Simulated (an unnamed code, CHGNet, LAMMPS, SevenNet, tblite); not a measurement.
# Ladder of methods for the elastic constant C44 of fluorite CaF₂

Reference value: 34 GPa (measured, temperature not stated, not corrected to a static lattice; as tabulated in Råsander and Moram (2015), arXiv:1505.02379).

| level (code) | value (GPa) | cell (Å³/atom) | difference (%) |
|---|---|---|---|
| ionic model grimes-caf2 (rigid ions, LAMMPS) | 39.9 | 13.80 | +17.4 |
| GFN2-xTB (tblite) | 33.5 | 9.40 | -1.5 |
| CHGNet 0.3.0 | 20.2 | 13.98 | -41 |
| SevenNet-0 | 26.7 | 14.01 | -21 |
| SevenNet-l3i5 | 28.3 | 13.95 | -16.8 |
| LDA (unnamed code) | 38.7 | 12.59 | +13.8 |
| PBE (unnamed code) | 28.4 | 13.95 | -16.5 |
| PBEsol (unnamed code) | 32.8 | 13.27 | -3.5 |
| r²SCAN (unnamed code) | 35.2 | 13.41 | +3.5 |

The reference's temperature isn't stated, so close values are not ranked against it. Off by more than 25 %, or 35 % on the side where a correction would as a rule narrow the miss (bounds picked here): CHGNet 0.3.0 (-41 %).

The measured value isn't corrected to a static lattice, so vibrations enter the comparison. A static lattice is as a rule stiffer than a warm one, by over a tenth in soft solids.  GFN2-xTB: the relaxed volume lies over a fifth from the starting cell. GFN2-xTB: the method was fitted mainly to molecules. GFN2-xTB: the run uses a supercell at the zone centre in place of a k mesh. Each level is taken at its own relaxed cell. Cutoffs differ between the levels. The unnamed code's density-functional and Hartree–Fock values are scalar-relativistic unless marked +SOC, with PAW data made under PBE.

Empirical potentials (ionic model grimes-caf2) are fitted to chosen data: where that held the value shown, agreement is built in, and what lay outside the fit can be far off. Machine-learned potentials (CHGNet 0.3.0, SevenNet-0, SevenNet-l3i5) are trained on DFT data: a solid inside that data is no test of them.

Differences are worked out from the printed values.

The unnamed code is an electronic-structure program.
